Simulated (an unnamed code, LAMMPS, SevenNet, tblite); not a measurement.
## How well does each level of theory give the elastic constant C12 of wurtzite ZnS (high-temperature phase)?

Reference value: 66.3 GPa (measured, temperature not stated, no zero-point or thermal correction; as tabulated in Grünwald et al. (2012), arXiv:1201.2992).

Question: Put these levels in order of the elastic constant C12 that they give for wurtzite ZnS (high-temperature phase), smallest first: GFN1-xTB (tblite), HSE06 (unnamed code), LDA (unnamed code), SevenNet-l3i5 (SevenNet), ionic model grunwald2012 (rigid ions, LAMMPS).

Answer: GFN1-xTB (38.7 GPa), SevenNet-l3i5 (52.1 GPa), HSE06 (56.0 GPa), LDA (65.7 GPa), ionic model grunwald2012 (68.4 GPa)

Unless a cell is named, each level is at its own relaxed cell (ionic model grunwald2012 20.52, GFN1-xTB 22.48, SevenNet-l3i5 20.27, LDA 18.58, HSE06 19.98 Å³/atom).

Differences against the reference: ionic model grunwald2012 +3.2 %, GFN1-xTB -42 %, SevenNet-l3i5 -21 %, LDA -0.9 %, HSE06 -15.5 %.

The reference has no zero-point or thermal correction, while the calculations are for a static lattice, so the differences are not the levels' errors alone.  GFN1-xTB: the method was fitted mainly to molecules. GFN1-xTB: the run uses a supercell at the zone centre in place of a k mesh. Each level is taken at its own relaxed cell. K meshes differ between the levels. The unnamed code's density-functional and Hartree–Fock values are scalar-relativistic unless marked +SOC, with PAW data made under PBE.

Empirical potentials (ionic model grunwald2012) are fitted to chosen data, which need not cover the solid at hand: agreement can be built in, and what lay outside the fit can be far off. Machine-learned potentials (SevenNet-l3i5) are trained on DFT data, which may include these solids.

Differences are worked out from the printed values.
